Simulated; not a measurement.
# The oxygen atom (triplet): wave-function methods side by side, 6-31++G**, part 2 of 2

Gaussian basis; 6-31++G**, core rule «outside noble gas», up to 1 orbitals frozen. Earlier steps stand in the parts before.

## (11) CCSDTQ on UHF

Contents of in.yaml:

```yaml
crystal:
  periodic: [false, false, false]
  atoms:
    - {symbol: O, position_ang: [0.000000, 0.000000, 0.000000]}
basis:
  gaussian: {orbitals: "6-31++G**"}
magnetization: {spin_polarized: true, initial_magnetization: 2}
correlation: {method: ccsdtq, electrons: outside_noble_gas}
```

On the command line:

```
> dft run in.yaml --threads 1 --pin off --events-out ev --progress --plain --max-ram 2393MiB
```

Log:

```text
Functional definition: HF
  name "HF"
  cite "Fock, Z. Phys. 61, 126 (1930) doi:10.1007/BF01340294"
  parent pbe
  exchange = exact_x
  correlation = 0
129 factors; integrals over basis functions are off by at most 2.8e-8 eV
mean field evaluation 1: about -2034.7488 eV, gradient 7.0e0 eV
mean field evaluation 2: about -2034.7512 eV, gradient 7.0e0 eV
mean field evaluation 4: about -2035.0435 eV, gradient 7.7e-1 eV
mean field evaluation 8: about -2035.0515 eV, gradient 2.3e-3 eV
mean field evaluation 16: about -2035.0467 eV, gradient 3.0e-1 eV
mean field evaluation 32: about -2035.0515 eV, gradient 2.4e-6 eV
mean field evaluation 64: about -2035.0515 eV, gradient 1.0e-2 eV
mean field -2035.05151896 eV, -74.7867639143 hartree, gradient 1.3e-6 eV, S^2 2.008229; 4 other end points of the search recorded, 0 dependent functions left out
1 core orbitals not correlated: weight in the atoms' cores, before any rotation towards them, 1.000 or more for the frozen orbitals, at most 0.000 for the correlated occupied ones
reference -2035.05151896 eV, -74.7867639143 hartree; 4, 2 occupied and 14, 16 virtual orbitals, 129 factors
second order -2.68105903 eV of doubles, -0.00000000 eV of singles
cycle   1  -3.01163621 eV  change   -3.3e-1 eV  update   3.6e-2
cycle   2  -3.12676733 eV  change   -1.2e-1 eV  update   1.3e-2
cycle   3  -3.15659510 eV  change   -3.0e-2 eV  update   6.6e-3
cycle   4  -3.16000043 eV  change   -3.4e-3 eV  update   3.2e-3
cycle   5  -3.15945019 eV  change    5.5e-4 eV  update   1.7e-3
cycle   6  -3.16052261 eV  change   -1.1e-3 eV  update   8.3e-4
cycle   7  -3.16060463 eV  change   -8.2e-5 eV  update   4.2e-4
cycle   8  -3.16066312 eV  change   -5.8e-5 eV  update   2.1e-4
cycle   9  -3.16064603 eV  change    1.7e-5 eV  update   5.7e-5
cycle  10  -3.16063250 eV  change    1.4e-5 eV  update   2.6e-5
cycle  11  -3.16063622 eV  change   -3.7e-6 eV  update   7.9e-6
cycle  12  -3.16063613 eV  change    8.6e-8 eV  update   2.7e-6
cycle  13  -3.16063667 eV  change   -5.4e-7 eV  update   1.2e-6
cycle  14  -3.16063680 eV  change   -1.4e-7 eV  update   3.1e-7
Total energy: -2038.21215576 eV, -74.9029151745 hartree
```

It took 6 s on 1 thread of Intel Xeon 6975P-C, shared host.

From the report: ⟨S²⟩ of the determinant 2.008 (pure triplet: 2.00); correlation -3.1606 eV; T1 0.009; largest double amplitude 0.04.

## (12) CASSCF and MRCISD+Q, 6 electrons in 4 orbitals

Contents of in.yaml:

```yaml
crystal:
  periodic: [false, false, false]
  atoms:
    - {symbol: O, position_ang: [0.000000, 0.000000, 0.000000]}
basis:
  gaussian: {orbitals: "6-31++G**"}
magnetization: {spin_polarized: false, initial_magnetization: 2}
correlation: {method: fic_mrcisd_q, electrons: outside_noble_gas, active_space: {window: {electrons: 6, orbitals: 4}, shells: [{species: O, l: s, shell: 2}, {species: O, l: p, shell: 2}]}}
```

Launched as before.

Log:

```text
Functional definition: HF
  name "HF"
  cite "Fock, Z. Phys. 61, 126 (1930) doi:10.1007/BF01340294"
  parent pbe
  exchange = exact_x
  correlation = 0
129 factors; integrals over basis functions are off by at most 2.8e-8 eV
mean field evaluation 1: about -2034.4797 eV, gradient 8.9e0 eV
mean field evaluation 2: about -2034.4797 eV, gradient 8.9e0 eV
mean field evaluation 4: about -2034.9035 eV, gradient 1.1e0 eV
mean field evaluation 8: about -2034.9069 eV, gradient 5.0e-4 eV
mean field evaluation 16: about -2034.9069 eV, gradient 8.8e-7 eV
mean field -2034.90693222 eV, -74.7814504498 hartree, gradient 5.4e-6 eV, S^2 2.000000; 3 other end points of the search recorded, 0 dependent functions left out
reference -2034.90693222 eV, -74.7814504498 hartree; 5, 3 occupied and 14, 16 virtual orbitals, 129 factors
state -2034.90693222 eV, -74.7814504498 hartree
contracted CI cycle   1: correlation 0.00000000 eV, 0.0000000000 hartree, residual 1.83e1 eV
contracted CI cycle   2: correlation -3.13887890 eV, -0.1153516719 hartree, residual 2.14e0 eV
contracted CI cycle   3: correlation -3.20081251 eV, -0.1176276903 hartree, residual 4.69e-1 eV
contracted CI cycle   4: correlation -3.20429783 eV, -0.1177557732 hartree, residual 9.51e-2 eV
contracted CI cycle   5: correlation -3.20441141 eV, -0.1177599473 hartree, residual 1.92e-2 eV
contracted CI cycle   6: correlation -3.20441617 eV, -0.1177601224 hartree, residual 3.91e-3 eV
contracted CI cycle   7: correlation -3.20441638 eV, -0.1177601299 hartree, residual 7.95e-4 eV
state -2034.90693222 eV, -74.7814504498 hartree; corrected -2038.22819157 eV, -74.9035044796 hartree
Total energy: -2038.22819157 eV, -74.9035044796 hartree
Checks for a lower state left out: starts, orbital_swaps
```

Wall time 0.18 s (1 thread of Intel Xeon 6975P-C, shared host).

From the report: 2 determinants; active occupations 2.00, 2.00, 1.00, 1.00.

## (13) CASSCF and MRCISD+Q(relaxed), 6 electrons in 4 orbitals

Contents of in.yaml:

```yaml
crystal:
  periodic: [false, false, false]
  atoms:
    - {symbol: O, position_ang: [0.000000, 0.000000, 0.000000]}
basis:
  gaussian: {orbitals: "6-31++G**"}
magnetization: {spin_polarized: false, initial_magnetization: 2}
correlation: {method: fic_mrcisd_q_relaxed, electrons: outside_noble_gas, active_space: {window: {electrons: 6, orbitals: 4}, shells: [{species: O, l: s, shell: 2}, {species: O, l: p, shell: 2}]}}
```

Same command.

Log:

```text
Functional definition: HF
  name "HF"
  cite "Fock, Z. Phys. 61, 126 (1930) doi:10.1007/BF01340294"
  parent pbe
  exchange = exact_x
  correlation = 0
129 factors; integrals over basis functions are off by at most 2.8e-8 eV
mean field evaluation 1: about -2034.4797 eV, gradient 8.9e0 eV
mean field evaluation 2: about -2034.4797 eV, gradient 8.9e0 eV
mean field evaluation 4: about -2034.9035 eV, gradient 1.1e0 eV
mean field evaluation 8: about -2034.9069 eV, gradient 5.0e-4 eV
mean field evaluation 16: about -2034.9069 eV, gradient 8.8e-7 eV
mean field -2034.90693222 eV, -74.7814504498 hartree, gradient 5.4e-6 eV, S^2 2.000000; 3 other end points of the search recorded, 0 dependent functions left out
reference -2034.90693222 eV, -74.7814504498 hartree; 5, 3 occupied and 14, 16 virtual orbitals, 129 factors
state -2034.90693222 eV, -74.7814504498 hartree
contracted CI cycle   1: correlation 0.00000000 eV, 0.0000000000 hartree, residual 1.83e1 eV
contracted CI cycle   2: correlation -3.13887890 eV, -0.1153516719 hartree, residual 2.14e0 eV
contracted CI cycle   3: correlation -3.20081251 eV, -0.1176276903 hartree, residual 4.69e-1 eV
contracted CI cycle   4: correlation -3.20429783 eV, -0.1177557732 hartree, residual 9.51e-2 eV
contracted CI cycle   5: correlation -3.20441141 eV, -0.1177599473 hartree, residual 1.92e-2 eV
contracted CI cycle   6: correlation -3.20441617 eV, -0.1177601224 hartree, residual 3.91e-3 eV
contracted CI cycle   7: correlation -3.20441638 eV, -0.1177601299 hartree, residual 7.95e-4 eV
state -2034.90693222 eV, -74.7814504498 hartree; corrected -2038.22819157 eV, -74.9035044796 hartree
Total energy: -2038.22819157 eV, -74.9035044796 hartree
Checks for a lower state left out: starts, orbital_swaps
```

Wall time 0.18 s (1 thread of Intel Xeon 6975P-C, shared host).

From the report: 2 determinants; active occupations 2.00, 2.00, 1.00, 1.00.

## (14) CASSCF and NEVPT4(SD), 6 electrons in 4 orbitals

Contents of in.yaml:

```yaml
crystal:
  periodic: [false, false, false]
  atoms:
    - {symbol: O, position_ang: [0.000000, 0.000000, 0.000000]}
basis:
  gaussian: {orbitals: "6-31++G**"}
magnetization: {spin_polarized: false, initial_magnetization: 2}
correlation: {method: fic_nevpt4_sd, electrons: outside_noble_gas, active_space: {window: {electrons: 6, orbitals: 4}, shells: [{species: O, l: s, shell: 2}, {species: O, l: p, shell: 2}]}}
```

Same command.

Log:

```text
Functional definition: HF
  name "HF"
  cite "Fock, Z. Phys. 61, 126 (1930) doi:10.1007/BF01340294"
  parent pbe
  exchange = exact_x
  correlation = 0
129 factors; integrals over basis functions are off by at most 2.8e-8 eV
mean field evaluation 1: about -2034.4797 eV, gradient 8.9e0 eV
mean field evaluation 2: about -2034.4797 eV, gradient 8.9e0 eV
mean field evaluation 4: about -2034.9035 eV, gradient 1.1e0 eV
mean field evaluation 8: about -2034.9069 eV, gradient 5.0e-4 eV
mean field evaluation 16: about -2034.9069 eV, gradient 8.8e-7 eV
mean field -2034.90693222 eV, -74.7814504498 hartree, gradient 5.4e-6 eV, S^2 2.000000; 3 other end points of the search recorded, 0 dependent functions left out
reference -2034.90693222 eV, -74.7814504498 hartree; 5, 3 occupied and 14, 16 virtual orbitals, 129 factors
state -2034.90693222 eV, -74.7814504498 hartree
state -2034.90693222 eV, -74.7814504498 hartree; corrected -2038.15880173 eV, -74.9009544500 hartree
Total energy: -2038.15880173 eV, -74.9009544500 hartree
Checks for a lower state left out: starts, orbital_swaps
```

Wall time 0.18 s (1 thread of Intel Xeon 6975P-C, shared host).

From the report: 2 determinants; active occupations 2.00, 2.00, 1.00, 1.00.

## (15) CASSCF and NEVPT2, 6 electrons in 4 orbitals

Contents of in.yaml:

```yaml
crystal:
  periodic: [false, false, false]
  atoms:
    - {symbol: O, position_ang: [0.000000, 0.000000, 0.000000]}
basis:
  gaussian: {orbitals: "6-31++G**"}
magnetization: {spin_polarized: false, initial_magnetization: 2}
correlation: {method: sc_nevpt2, electrons: outside_noble_gas, active_space: {window: {electrons: 6, orbitals: 4}, shells: [{species: O, l: s, shell: 2}, {species: O, l: p, shell: 2}]}}
```

Launched as before.

Log:

```text
Functional definition: HF
  name "HF"
  cite "Fock, Z. Phys. 61, 126 (1930) doi:10.1007/BF01340294"
  parent pbe
  exchange = exact_x
  correlation = 0
129 factors; integrals over basis functions are off by at most 2.8e-8 eV
mean field evaluation 1: about -2034.4797 eV, gradient 8.9e0 eV
mean field evaluation 2: about -2034.4797 eV, gradient 8.9e0 eV
mean field evaluation 4: about -2034.9035 eV, gradient 1.1e0 eV
mean field evaluation 8: about -2034.9069 eV, gradient 5.0e-4 eV
mean field evaluation 16: about -2034.9069 eV, gradient 8.8e-7 eV
mean field -2034.90693222 eV, -74.7814504498 hartree, gradient 5.4e-6 eV, S^2 2.000000; 3 other end points of the search recorded, 0 dependent functions left out
reference -2034.90693222 eV, -74.7814504498 hartree; 5, 3 occupied and 14, 16 virtual orbitals, 129 factors
state -2034.90693222 eV, -74.7814504498 hartree
state -2034.90693222 eV, -74.7814504498 hartree; corrected -2037.48771100 eV, -74.8762923204 hartree
Total energy: -2037.48771100 eV, -74.8762923204 hartree
Checks for a lower state left out: starts, orbital_swaps
```

It took 0.06 s on 1 thread of Intel Xeon 6975P-C, shared host.

From the report: 2 determinants; active occupations 2.00, 2.00, 1.00, 1.00.

## (16) Natural occupations

Natural occupations of the CASSCF valence state about the gap (report; correlated orbitals 1 to 4): 2.000, 2.000, 1.000, 1.000. The count of effectively unpaired electrons, Σ n²(2 − n)², is 2.00; a single determinant of this spin has 2.

## (17) Misses and costs

The yardstick is UCCSDTQ, where the cluster series has nearly closed. Rows without a time come out of other runs: HF, MP2 and CCSD of CCSD(T), CCSDT of CCSDT(Q), CASSCF and MRCISD of the multireference runs.

Differences are taken before rounding.

| method | energy from the lowest RHF (meV) | from UCCSDTQ (meV) | time |
| --- | --- | --- | --- |
| RHF | 0.0 | +3305.2 |  |
| UHF | -144.6 | +3160.6 |  |
| RMP2 | -2813.8 | +491.4 |  |
| UMP2 | -2825.6 | +479.6 |  |
| CISD | -3211.8 | +93.4 | 0.39 s |
| RCCSD | -3264.3 | +40.9 |  |
| UCCSD | -3266.9 | +38.3 |  |
| RCCSD(T) | -3296.0 | +9.2 | 0.18 s |
| UCCSD(T) | -3297.9 | +7.3 | 0.24 s |
| BCCD(T) | -3295.9 | +9.4 | 0.24 s |
| RCCSDT | -3301.9 | +3.3 |  |
| UCCSDT | -3303.6 | +1.6 |  |
| CISDTQ | -3302.0 | +3.2 | 1.2 s |
| RCCSDT(Q) | -3303.2 | +2.0 | 1.3 s |
| UCCSDT(Q) | -3305.1 | +0.2 | 1.1 s |
| RCCSDTQ | -3303.5 | +1.7 | 6 s |
| UCCSDTQ | -3305.2 | 0 | 6 s |
| CASSCF valence | 0.0 | +3305.2 |  |
| NEVPT2 valence | -2580.8 | +724.4 | 0.06 s |
| NEVPT4(SD) valence | -3251.9 | +53.4 | 0.18 s |
| MRCISD valence | -3204.4 | +100.8 |  |
| MRCISD+Q valence | -3321.3 | -16.0 | 0.18 s |
| MRCISD+Q(relaxed) valence | -3321.3 | -16.0 | 0.18 s |

Among the levels timed on like hardware and quicker than the yardstick, those that no quicker one beats, quickest first: NEVPT2 valence (0.06 s, +724.4 meV); RCCSD(T) (0.18 s, +9.2 meV); UCCSD(T) (0.24 s, +7.3 meV); UCCSDT(Q) (1.1 s, +0.2 meV). Runs this short are mostly start-up, so their order is noise.

## (18) Summary of results

The summary covers parts 1 to 2.

| quantity | value |
| --- | --- |
| UCCSDTQ below the RHF energy | -3.3052 eV |
| RMP2 from UCCSDTQ | +491.4 meV |
| UMP2 from UCCSDTQ | +479.6 meV |
| RCCSD from UCCSDTQ | +40.9 meV |
| RCCSD(T) from UCCSDTQ | +9.2 meV |
| UCCSD(T) from UCCSDTQ | +7.3 meV |
| RCCSDT(Q) from UCCSDTQ | +2.0 meV |
| UCCSDT(Q) from UCCSDTQ | +0.2 meV |
| NEVPT2 valence from UCCSDTQ | +724.4 meV |
| NEVPT4(SD) valence from UCCSDTQ | +53.4 meV |
| MRCISD+Q valence from UCCSDTQ | -16.0 meV |
| levels within 1 kcal/mol (43 meV) | RCCSD, UCCSD, RCCSD(T), UCCSD(T), BCCD(T), RCCSDT, UCCSDT, CISDTQ, RCCSDT(Q), UCCSDT(Q), RCCSDTQ, MRCISD+Q valence, MRCISD+Q(relaxed) valence |
| T1 diagnostic | 0.018 |
| effectively unpaired electrons | 2.00 |

RCCSD(T) lands +9.2 meV from the yardstick (0.3 % of the correlation energy). One determinant dominates. Of the multireference levels listed MRCISD+Q valence comes nearest in total energy (-16.0 meV), which doesn't show that its space is the better one. These misses are within one basis, not against nature; the frozen cores of restricted and unrestricted runs differ, which can shift their rows.
